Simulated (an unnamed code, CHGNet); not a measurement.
For fcc Pt, the machine-learned potential CHGNet 0.3.0 (trained on PBE and PBE+U data) gives:

```
Item                               Value
------------------------------  --------
lattice constant a               3.976 Å
elastic constant C11             263 GPa
elastic constant C44            46.4 GPa
Voigt–Reuss–Hill shear modulus  30.8 GPa
```

What does HSE06 in the unnamed code (PAW) give for the same quantities?


- lattice constant a: 3.926 Å (falls by 1.3 %)
- elastic constant C11: 329 GPa (increases by 25 %)
- elastic constant C44: 39.5 GPa (decreases by 15 %)
- Voigt–Reuss–Hill shear modulus: 39.3 GPa (rises by 28 %)

For comparison: lattice constant a 3.913 Å (measured, static lattice: zero-point anharmonic expansion removed; as tabulated in Mejia-Rodriguez and Trickey (2018), arXiv:1807.09216); elastic constant C11 358 GPa (measured, 0 K, low-temperature values given for 0 K; zero-point effects included; as tabulated in Li et al. (2021), arXiv:2102.01972); elastic constant C44 77.4 GPa (measured, 0 K, low-temperature values given for 0 K; zero-point effects included; as tabulated in Li et al. (2021), arXiv:2102.01972).

Changes are worked out from the printed values.

Unless a cell is named, each level is at its own relaxed cell (CHGNet 0.3.0 15.72, HSE06 15.13 Å³/atom).

Levels without +SOC leave out spin–orbit coupling, which shifts energies and cells of such heavy elements.

Caveats: the HSE06 values are from a 14×14×14 k mesh. Shear constants of metals depend strongly on k mesh and smearing, more so under hybrids, so the low HSE06 C44 and the shear modulus may be partly numerical, and the sign of the change in C44 is not certain. The unnamed code's density-functional and Hartree–Fock values are scalar-relativistic unless marked +SOC, with PAW data made under PBE.

The unnamed code is an electronic-structure program.
